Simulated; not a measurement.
# Property card for YN

YN (rock salt, space group No. 225), a = b = c = 4.882 Å, α = β = γ = 90.00°; the cell used has 2 atoms.

Space group Fm-3m (No. 225), rock salt; conventional cell a = b = c = 4.8819 Å, α = β = γ = 90.00°.

Method: the unnamed program at the HSE06 level (PAW). Structure relaxed to zero pressure with the same functional. Other levels are named where they apply.

**Cell and energy**

Volume per atom: 14.54 Å³
Density: 5.88 g/cm³

**Electronic structure**

- Band gap = 1.08 eV (indirect)
- Valence-band maximum = at Γ
- Conduction-band minimum = at X (3 equivalent valleys)
- Smallest direct gap on the standard path = 1.54 eV
- Gap with spin–orbit coupling = 1.06 eV (at the special points and the edges found without it)

**Mechanics**

- Bulk modulus (Birch–Murnaghan fit): 172 GPa
- Pressure derivative B′: 4.2

**Charges**

Bader charges: Y +1.99, N -1.99 e

Measured values beside these (the calculation is for a static lattice, so differences also hold thermal and zero-point effects unless the basis says static lattice):

```tsv
quantity	measured	HSE06	basis and source
a (Å)	4.877	4.882	temperature not stated; as given in G. Soto, M.G. Moreno-Armenta, A. Reyes-Serrato, Computational Materials Science (2007), arXiv:cond-mat/0703568
```

The HSE06 relaxation kept the symmetry of its start. No spin polarisation was allowed. The hybrid was solved on a coarse mesh, the path and, where they were found, the r²SCAN edge points; its band edges are the extreme levels among these. Scalar-relativistic: spin–orbit coupling is off unless named, which matters more the heavier the elements.

Potentials: the earlier of the program's two PAW sets. The files were generated under PBE; for other functionals the program regenerates the frozen cores, and for LDA and PBEsol the local potential too.
